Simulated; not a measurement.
# C₃H₄O: geometry at several levels

Wanted for C₃H₄O: geometry at several levels.

Program: an electronic-structure code. Level of theory: the levels named in each step. These are calculated values, not measurements.

**Measured values to compare with.**

“Discovery of CH3CHCO in TMC-1 with the QUIJOTE line survey”, 2023, arxiv:2302.08825 reports, for the gas of C3H4O: rotational constant 4139.25 ± 0.039 MHz.

NIST CCCBDB Release 22 (SRD 101), experimental dipoles reports, for the gas of C3H4O: dipole moment 1.79 D.

The results are compared with them further down.

## (1) The structure to begin with

Bond lengths: C1–C2 1.505 Å, C2–C3 1.292 Å, C3–O4 1.166 Å, C1–H5 1.086 Å, C1–H6 1.086 Å, C1–H7 1.093 Å, C2–H8 1.078 Å. Angles: C1–C2–C3 124.5°, C1–C2–H8 117.4°, C3–C2–H8 118.1°, C2–C1–H5 110.7°, C2–C1–H6 110.3°, C2–C1–H7 110.1°, H5–C1–H6 108.8°, H5–C1–H7 108.7°, H6–C1–H7 108.2°, C2–C3–O4 179.5°.

Structure file:

```xyz
8

C    -1.7864   -0.3681   -0.0493
C    -0.5799    0.4601    0.3026
C     0.6380    0.1353    0.0194
O     1.7403   -0.1497   -0.2313
H    -1.4909   -1.2712   -0.5755
H    -2.4623    0.2004   -0.6808
H    -2.3246   -0.6525    0.8587
H    -0.7504    1.3861    0.8278
```

## (2) A rough first relaxation, PBE-D4/def2-SVP

The input, input.yaml:

```yaml
crystal:
  periodic: [false, false, false]
  atoms:
    - { symbol: C, position_ang: [-1.78642, -0.36809, -0.0493] }
    - { symbol: C, position_ang: [-0.57995, 0.46011, 0.30259] }
    - { symbol: C, position_ang: [0.63795, 0.13527, 0.01942] }
    - { symbol: O, position_ang: [1.74032, -0.14966, -0.23131] }
    - { symbol: H, position_ang: [-1.49091, -1.27118, -0.57553] }
    - { symbol: H, position_ang: [-2.46234, 0.20044, -0.68085] }
    - { symbol: H, position_ang: [-2.32457, -0.65255, 0.85872] }
    - { symbol: H, position_ang: [-0.75036, 1.3861, 0.82782] }
basis:
  gaussian: { orbitals: def2-SVP }
hamiltonian:
  xc: pbe
  dispersion: d4
relax:
  f_tol: 0.03
  max_steps: 200
```

Launch:

```
> dft run input.yaml --threads 2 --pin off --max-ram 5120MiB --backend cpu --events-out ev --progress --plain --runs-dir out
```

Log, shortened:

```text
Warning: RAYON_NUM_THREADS=2 ignored (pool sized by the plan → 2); use --threads N
[...]
Functional definition: PBE
[...]
849 factors; their error is unknown
[...]
mean field -5212.03937013 eV, -191.5389140052 hartree, gradient 6.7e-5 eV, S^2 0.000000; 0 other end points of the search recorded, 0 dependent functions left out
[...]
reference -5212.03939584 eV, -191.5389149500 hartree; 15, 15 occupied and 61, 61 virtual orbitals, 849 factors
relax step   1: F+E_penalty+E_count = -5212.14936726 eV  Δ(F+E_penalty+E_count) = +0.000e0 eV  max|allowed force component| = 1.877e0 eV/Å  Δτ_max = 0.0000 Å  (26 SCF iters, accepted)
[...]
relax step   4: F+E_penalty+E_count = -5212.23929571 eV  Δ(F+E_penalty+E_count) = -6.896e-4 eV  max|allowed force component| = 3.975e-2 eV/Å  Δτ_max = 0.0080 Å  (32 SCF iters, accepted)
[...]
relax step   5: F+E_penalty+E_count = -5212.23947814 eV  Δ(F+E_penalty+E_count) = -1.824e-4 eV  max|allowed force component| = 8.359e-3 eV/Å  Δτ_max = 0.0053 Å  (33 SCF iters, accepted)
849 factors; their error is unknown
[...]
mean field -5212.13051529 eV, -191.5422635280 hartree, gradient 2.8e-5 eV, S^2 0.000000; 1 other end points of the search recorded, 0 dependent functions left out
[...]
reference -5212.13054124 eV, -191.5422644817 hartree; 15, 15 occupied and 61, 61 virtual orbitals, 849 factors
Total energy: -5212.23950409 eV, -191.5462687924 hartree
Atom 0 at    -1.795009    -0.369607    -0.046726 Å, force    -0.005667     0.002845     0.000875 eV/Å
Atom 1 at    -0.588728     0.468633     0.309852 Å, force     0.006482    -0.008359    -0.005784 eV/Å
Atom 2 at     0.664152     0.142045     0.020722 Å, force    -0.006866     0.001695     0.001644 eV/Å
Atom 3 at     1.777366    -0.148001    -0.236116 Å, force     0.000427     0.003417     0.001693 eV/Å
Atom 4 at    -1.506318    -1.293594    -0.583946 Å, force     0.000325     0.003284     0.002009 eV/Å
Atom 5 at    -2.496613     0.190958    -0.700609 Å, force     0.002793    -0.001707     0.002503 eV/Å
Atom 6 at    -2.357711    -0.673815     0.861469 Å, force     0.001281     0.001266    -0.001986 eV/Å
Atom 7 at    -0.713421     1.423822     0.846915 Å, force     0.001224    -0.002441    -0.000955 eV/Å
Dipole moment:    -0.332473     0.052053     0.057655 e Å
```

It took 5.9 s on 2 threads of Intel Xeon Platinum 8259CL at 2.50GHz (Skylake/Cascade Lake), shared host; peak memory 0.15 GiB.

Step by step:

```
step  energy from step 1 (eV)  largest force component (eV/Å)
   1                   0.0000                          1.8769
   2                  -0.0821                          0.5749
   3                  -0.0892                          0.1575
   4                  -0.0899                          0.0398
   5                  -0.0901                          0.0084
```

Step 1 is the start.

Before: Bond lengths: C1–C2 1.505 Å, C2–C3 1.292 Å, C3–O4 1.166 Å, C1–H5 1.086 Å, C1–H6 1.086 Å, C1–H7 1.093 Å, C2–H8 1.078 Å. Angles: C1–C2–C3 124.5°, C1–C2–H8 117.4°, C3–C2–H8 118.1°, C2–C1–H5 110.7°, C2–C1–H6 110.3°, C2–C1–H7 110.1°, H5–C1–H6 108.8°, H5–C1–H7 108.7°, H6–C1–H7 108.2°, C2–C3–O4 179.5°.

After: Bond lengths: C1–C2 1.512 Å, C2–C3 1.327 Å, C3–O4 1.179 Å, C1–H5 1.107 Å, C1–H6 1.111 Å, C1–H7 1.111 Å, C2–H8 1.103 Å. Angles: C1–C2–C3 124.5°, C1–C2–H8 120.3°, C3–C2–H8 115.2°, C2–C1–H5 111.7°, C2–C1–H6 111.3°, C2–C1–H7 111.3°, H5–C1–H6 107.5°, H5–C1–H7 107.5°, H6–C1–H7 107.4°, C2–C3–O4 180.0°.

## (3) Relaxation, HF/STO-3G

The input, input.yaml:

```yaml
crystal:
  periodic: [false, false, false]
  atoms:
    - { symbol: C, position_ang: [-1.79500853, -0.36960717, -0.04672632] }
    - { symbol: C, position_ang: [-0.58872775, 0.46863252, 0.30985172] }
    - { symbol: C, position_ang: [0.66415238, 0.14204501, 0.02072173] }
    - { symbol: O, position_ang: [1.77736648, -0.14800134, -0.2361158] }
    - { symbol: H, position_ang: [-1.50631767, -1.29359398, -0.58394607] }
    - { symbol: H, position_ang: [-2.4966132, 0.19095798, -0.70060872] }
    - { symbol: H, position_ang: [-2.35771086, -0.67381514, 0.86146888] }
    - { symbol: H, position_ang: [-0.71342085, 1.42382213, 0.84691458] }
basis:
  gaussian: { orbitals: STO-3G }
hamiltonian:
  xc: hf
relax:
  f_tol: 0.002
  max_steps: 150
```

Launch:

```
> dft run input.yaml --threads 2 --pin off --max-ram 5120MiB --backend cpu --events-out ev --progress --plain --runs-dir out
```

Log, shortened:

```text
Warning: RAYON_NUM_THREADS=2 ignored (pool sized by the plan → 2); use --threads N
[...]
Functional definition: HF
[...]
360 factors; integrals over basis functions are off by at most 1.3e-5 eV
[...]
mean field -5124.06083525 eV, -188.3057624823 hartree, gradient 4.0e-5 eV, S^2 0.000000; 0 other end points of the search recorded, 0 dependent functions left out
[...]
reference -5124.06083525 eV, -188.3057624823 hartree; 15, 15 occupied and 9, 9 virtual orbitals, 360 factors
relax step   1: F+E_penalty+E_count = -5124.06083525 eV  Δ(F+E_penalty+E_count) = +0.000e0 eV  max|allowed force component| = 2.525e0 eV/Å  Δτ_max = 0.0000 Å  (32 SCF iters, accepted)
[...]
relax step   6: F+E_penalty+E_count = -5124.13797458 eV  Δ(F+E_penalty+E_count) = -3.642e-5 eV  max|allowed force component| = 7.176e-3 eV/Å  Δτ_max = 0.0021 Å  (31 SCF iters, accepted)
[...]
reference -5124.13797567 eV, -188.3085973403 hartree; 15, 15 occupied and 9, 9 virtual orbitals, 360 factors
Total energy: -5124.13797567 eV, -188.3085973403 hartree
Atom 0 at    -1.789043    -0.369287    -0.047124 Å, force    -0.001572     0.000652     0.000496 eV/Å
Atom 1 at    -0.581935     0.480764     0.316262 Å, force    -0.000160    -0.000369    -0.000113 eV/Å
Atom 2 at     0.639016     0.141849     0.022479 Å, force     0.000489     0.000610     0.000248 eV/Å
Atom 3 at     1.751052    -0.167482    -0.245490 Å, force     0.000620    -0.000378    -0.000311 eV/Å
Atom 4 at    -1.487627    -1.271216    -0.572144 Å, force     0.000099    -0.000103    -0.000026 eV/Å
Atom 5 at    -2.473748     0.182055    -0.689529 Å, force     0.000442    -0.000367     0.000061 eV/Å
Atom 6 at    -2.338565    -0.665924     0.844801 Å, force     0.000297    -0.000035    -0.000405 eV/Å
Atom 7 at    -0.735429     1.409681     0.842305 Å, force    -0.000214    -0.000011     0.000049 eV/Å
Dipole moment:    -0.210267     0.042919     0.042088 e Å
```

It took 2.8 s on 2 threads of Intel Xeon Platinum 8259CL at 2.50GHz (Skylake/Cascade Lake), shared host; peak memory 0.11 GiB.

Step by step:

```
step  energy from step 1 (eV)  largest force component (eV/Å)
   1                   0.0000                          2.5250
   2                  -0.0747                          0.3157
   3                  -0.0766                          0.0908
   4                  -0.0771                          0.0277
   5                  -0.0771                          0.0263
   6                  -0.0771                          0.0072
   7                  -0.0771                          0.0016
```

Step 1 is the start.

Before: Bond lengths: C1–C2 1.512 Å, C2–C3 1.327 Å, C3–O4 1.179 Å, C1–H5 1.107 Å, C1–H6 1.111 Å, C1–H7 1.111 Å, C2–H8 1.103 Å. Angles: C1–C2–C3 124.5°, C1–C2–H8 120.3°, C3–C2–H8 115.2°, C2–C1–H5 111.7°, C2–C1–H6 111.3°, C2–C1–H7 111.3°, H5–C1–H6 107.5°, H5–C1–H7 107.5°, H6–C1–H7 107.4°, C2–C3–O4 180.0°.

After: Bond lengths: C1–C2 1.520 Å, C2–C3 1.301 Å, C3–O4 1.185 Å, C1–H5 1.086 Å, C1–H6 1.089 Å, C1–H7 1.089 Å, C2–H8 1.079 Å. Angles: C1–C2–C3 123.1°, C1–C2–H8 119.0°, C3–C2–H8 117.9°, C2–C1–H5 111.1°, C2–C1–H6 110.9°, C2–C1–H7 110.9°, H5–C1–H6 108.0°, H5–C1–H7 108.0°, H6–C1–H7 107.7°, C2–C3–O4 180.0°.

## (4) Relaxation, HF/6-31G*

Changes to input.yaml since step 3:

```diff
@@ -12,3 +12,3 @@
 basis:
-  gaussian: { orbitals: STO-3G }
+  gaussian: { orbitals: "6-31G*" }
 hamiltonian:
```

Launch:

```
> dft run input.yaml --threads 2 --pin off --max-ram 5120MiB --backend cpu --events-out ev --progress --plain --runs-dir out
```

Log, shortened:

```text
Warning: RAYON_NUM_THREADS=2 ignored (pool sized by the plan → 2); use --threads N
[...]
[... 1 set-up line as earlier in the session ...]
[...]
759 factors; integrals over basis functions are off by at most 3.7e-4 eV
[...]
mean field -5190.70063941 eV, -190.7547301150 hartree, gradient 1.9e-5 eV, S^2 0.000000; 0 other end points of the search recorded, 0 dependent functions left out
[...]
reference -5190.70063941 eV, -190.7547301150 hartree; 15, 15 occupied and 53, 53 virtual orbitals, 759 factors
relax step   1: F+E_penalty+E_count = -5190.70063941 eV  Δ(F+E_penalty+E_count) = +0.000e0 eV  max|allowed force component| = 3.163e0 eV/Å  Δτ_max = 0.0000 Å  (32 SCF iters, accepted)
[...]
relax step   6: F+E_penalty+E_count = -5190.82108227 eV  Δ(F+E_penalty+E_count) = -4.555e-6 eV  max|allowed force component| = 9.293e-3 eV/Å  Δτ_max = 0.0025 Å  (29 SCF iters, accepted)
[...]
reference -5190.82108565 eV, -190.7591564327 hartree; 15, 15 occupied and 53, 53 virtual orbitals, 759 factors
Total energy: -5190.82108565 eV, -190.7591564327 hartree
Atom 0 at    -1.787652    -0.369800    -0.047528 Å, force    -0.000472    -0.000427    -0.000235 eV/Å
Atom 1 at    -0.587417     0.474866     0.313689 Å, force    -0.000424     0.000350     0.000241 eV/Å
Atom 2 at     0.639649     0.141162     0.021884 Å, force     0.001582    -0.000181    -0.000217 eV/Å
Atom 3 at     1.720567    -0.151230    -0.234300 Å, force    -0.000640     0.000184     0.000136 eV/Å
Atom 4 at    -1.492927    -1.271596    -0.571440 Å, force     0.000013    -0.000061    -0.000033 eV/Å
Atom 5 at    -2.468131     0.179004    -0.690179 Å, force    -0.000031     0.000035     0.000192 eV/Å
Atom 6 at    -2.333769    -0.667028     0.841657 Å, force    -0.000061     0.000206    -0.000033 eV/Å
Atom 7 at    -0.706601     1.405062     0.837778 Å, force     0.000033    -0.000106    -0.000051 eV/Å
Dipole moment:    -0.398933     0.078381     0.078243 e Å
```

Run time: 6.1 s. Hardware: 2 threads of Intel Xeon Platinum 8259CL at 2.50GHz (Skylake/Cascade Lake), shared host; peak memory 0.13 GiB.

Step by step:

```
step  E - E(step 1) (eV)  largest force component (eV/Å)
   1              0.0000                          3.1632
   2             -0.1177                          0.2470
   3             -0.1203                          0.0499
   4             -0.1204                          0.0253
   5             -0.1204                          0.0092
   6             -0.1204                          0.0093
   7             -0.1204                          0.0016
```

Step 1 is the start.

Before: Bond lengths: C1–C2 1.512 Å, C2–C3 1.327 Å, C3–O4 1.179 Å, C1–H5 1.107 Å, C1–H6 1.111 Å, C1–H7 1.111 Å, C2–H8 1.103 Å. Angles: C1–C2–C3 124.5°, C1–C2–H8 120.3°, C3–C2–H8 115.2°, C2–C1–H5 111.7°, C2–C1–H6 111.3°, C2–C1–H7 111.3°, H5–C1–H6 107.5°, H5–C1–H7 107.5°, H6–C1–H7 107.4°, C2–C3–O4 180.0°.

After: Bond lengths: C1–C2 1.511 Å, C2–C3 1.305 Å, C3–O4 1.149 Å, C1–H5 1.084 Å, C1–H6 1.085 Å, C1–H7 1.085 Å, C2–H8 1.074 Å. Angles: C1–C2–C3 123.4°, C1–C2–H8 120.8°, C3–C2–H8 115.8°, C2–C1–H5 111.4°, C2–C1–H6 110.9°, C2–C1–H7 110.9°, H5–C1–H6 107.8°, H5–C1–H7 107.8°, H6–C1–H7 108.0°, C2–C3–O4 179.9°.

[end of part 1 of 2]
